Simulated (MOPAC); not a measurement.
Input file for MOPAC: AM1 on C2H6 (SMILES CC).

```
AM1 1SCF PRECISE CHARGE=0 THREADS=1
C2H6

C      0.80316508 1    -0.29005744 1     3.42419510 1
C     -0.59961124 1     0.21313293 1     3.09576374 1
H      1.42226578 1    -0.35342240 1     2.52784708 1
H      0.76831973 1    -1.28334221 1     3.87427505 1
H      1.30455867 1     0.37670174 1     4.12736326 1
H     -0.57134357 1     1.21810347 1     2.66177035 1
H     -1.22687470 1     0.28066300 1     3.98597742 1
H     -1.11484210 1    -0.46376084 1     2.40622697 1
```

The log:

```
*******************************************************************************
 **                                                                           **
 **                              MOPAC v23.2.5                                **
 **                                                                           **
 *******************************************************************************
 ** MOPAC's Digital Object Identifier: https://doi.org/10.5281/zenodo.6511958 **
 **                                                                           **
 ** Please cite the open-source release paper for use of this MOPAC version:  **
 ** J. E. Moussa and J. J. P. Stewart (2026)                                  **
 ** MOPAC: An open-source semiempirical molecular orbital program             **
 ** J. Open Source Softw., 11(119), 8025, https://doi.org/10.21105/joss.08025 **
 *******************************************************************************

                              AM1 CALCULATION RESULTS

 *******************************************************************************
 *  AM1        - The AM1 Hamiltonian to be used
 *
 *
 *
 *                 CHARGE ON SYSTEM = 0
 *
 *
 *
 *  PRECISE    - TIGHTER CRITERIA TO BE USED
 *  1SCF       - DO 1 SCF AND THEN STOP
 *  THREADS=1  - MULTI-THREADING NOT USED
 *  T=         - A TIME OF 172800.0 SECONDS REQUESTED
 *  DUMP=N     - RESTART FILE WRITTEN EVERY 7200.0 SECONDS REQUESTED
 *******************************************************************************
AM1 1SCF PRECISE CHARGE=0 THREADS=1
 C2H6

   ATOM   CHEMICAL          X               Y               Z
  NUMBER   SYMBOL      (ANGSTROMS)     (ANGSTROMS)     (ANGSTROMS)

     1       C          0.80316508  *  -0.29005744  *   3.42419510  *
     2       C         -0.59961124  *   0.21313293  *   3.09576374  *
     3       H          1.42226578  *  -0.35342240  *   2.52784708  *
     4       H          0.76831973  *  -1.28334221  *   3.87427505  *
     5       H          1.30455867  *   0.37670174  *   4.12736326  *
     6       H         -0.57134357  *   1.21810347  *   2.66177035  *
     7       H         -1.22687470  *   0.28066300  *   3.98597742  *
     8       H         -1.11484210  *  -0.46376084  *   2.40622697  *



          CARTESIAN COORDINATES

    NO.       ATOM           X           Y           Z

     1         C          0.8032     -0.2901      3.4242
     2         C         -0.5996      0.2131      3.0958
     3         H          1.4223     -0.3534      2.5278
     4         H          0.7683     -1.2833      3.8743
     5         H          1.3046      0.3767      4.1274
     6         H         -0.5713      1.2181      2.6618
     7         H         -1.2269      0.2807      3.9860
     8         H         -1.1148     -0.4638      2.4062

  H: (AM1): M.J.S. DEWAR ET AL, J. AM. CHEM. SOC. 107 3902-3909 (1985)
  C: (AM1): M.J.S. DEWAR ET AL, J. AM. CHEM. SOC. 107 3902-3909 (1985)

           Empirical Formula: C2 H6  =     8 atoms



      MOLECULAR POINT GROUP   :   C2h


      RHF CALCULATION, NO. OF DOUBLY OCCUPIED LEVELS = 7


 -------------------------------------------------------------------------------
 AM1 1SCF PRECISE CHARGE=0 THREADS=1
 C2H6



     1SCF WAS SPECIFIED, SO BFGS WAS NOT USED
     SCF FIELD WAS ACHIEVED


                              AM1 CALCULATION
                                                       MOPAC v23.2.5 Linux




          FINAL HEAT OF FORMATION =        -15.39890 KCAL/MOL =     -64.42901 KJ/MOL


          COSMO AREA              =         76.16 SQUARE ANGSTROMS
          COSMO VOLUME            =         57.53 CUBIC ANGSTROMS

          IONIZATION POTENTIAL    =         11.894299 EV
          HOMO LUMO ENERGIES (EV) =        -11.894  4.216
          NO. OF FILLED LEVELS    =          7
          MOLECULAR WEIGHT        =         30.0694         POINT GROUP:  C2h

          MOLECULAR DIMENSIONS (Angstroms)

            Atom       Atom       Distance
            H     7    H     3     3.08969
            H     5    H     8     2.88700
            H     4    H     6     2.79929


          SCF CALCULATIONS        =          1





   ATOM   CHEMICAL          X               Y               Z
  NUMBER   SYMBOL      (ANGSTROMS)     (ANGSTROMS)     (ANGSTROMS)

     1       C          0.80316508  *  -0.29005744  *   3.42419510  *
     2       C         -0.59961124  *   0.21313293  *   3.09576374  *
     3       H          1.42226578  *  -0.35342240  *   2.52784708  *
     4       H          0.76831973  *  -1.28334221  *   3.87427505  *
     5       H          1.30455867  *   0.37670174  *   4.12736326  *
     6       H         -0.57134357  *   1.21810347  *   2.66177035  *
     7       H         -1.22687470  *   0.28066300  *   3.98597742  *
     8       H         -1.11484210  *  -0.46376084  *   2.40622697  *

                             CARTESIAN COORDINATES

   1    C        0.803165080    -0.290057440     3.424195100
   2    C       -0.599611240     0.213132930     3.095763740
   3    H        1.422265780    -0.353422400     2.527847080
   4    H        0.768319730    -1.283342210     3.874275050
   5    H        1.304558670     0.376701740     4.127363260
   6    H       -0.571343570     1.218103470     2.661770350
   7    H       -1.226874700     0.280663000     3.985977420
   8    H       -1.114842100    -0.463760840     2.406226970


           Empirical Formula: C2 H6  =     8 atoms



      MOLECULAR POINT GROUP   :   C2h


                  EIGENVALUES
 -33.28491 -24.11569 -14.93299 -14.84880 -13.18437 -11.95706 -11.89430   4.21620
   4.25694   4.59433   5.06067   5.10156   5.12434   5.44776


              NET ATOMIC CHARGES AND DIPOLE CONTRIBUTIONS

  ATOM NO.   TYPE          CHARGE      No. of ELECS.   s-Pop       p-Pop
    1          C          -0.206846        4.2068     1.21414     2.99271
    2          C          -0.208855        4.2089     1.21532     2.99354
    3          H           0.069932        0.9301     0.93007
    4          H           0.069292        0.9307     0.93071
    5          H           0.069297        0.9307     0.93070
    6          H           0.070075        0.9299     0.92992
    7          H           0.067019        0.9330     0.93298
    8          H           0.070086        0.9299     0.92991
 DIPOLE           X         Y         Z       TOTAL
 POINT-CHG.     0.009    -0.002    -0.006     0.011
 HYBRID        -0.011     0.002     0.012     0.016
 SUM           -0.002    -0.000     0.006     0.006


          ATOMIC ORBITAL ELECTRON POPULATIONS

     Atom    s        px        py        pz
    1  C   1.21414   0.96568   1.01144   1.01558
    2  C   1.21532   0.96500   1.00928   1.01926
    3  H   0.93007
    4  H   0.93071
    5  H   0.93070
    6  H   0.92992
    7  H   0.93298
    8  H   0.92991

 **********************
 *                    *
 * JOB ENDED NORMALLY *
 *                    *
 **********************




 == MOPAC DONE ==
```

The run finished.

Cost: around 0.020 core-seconds (rough).
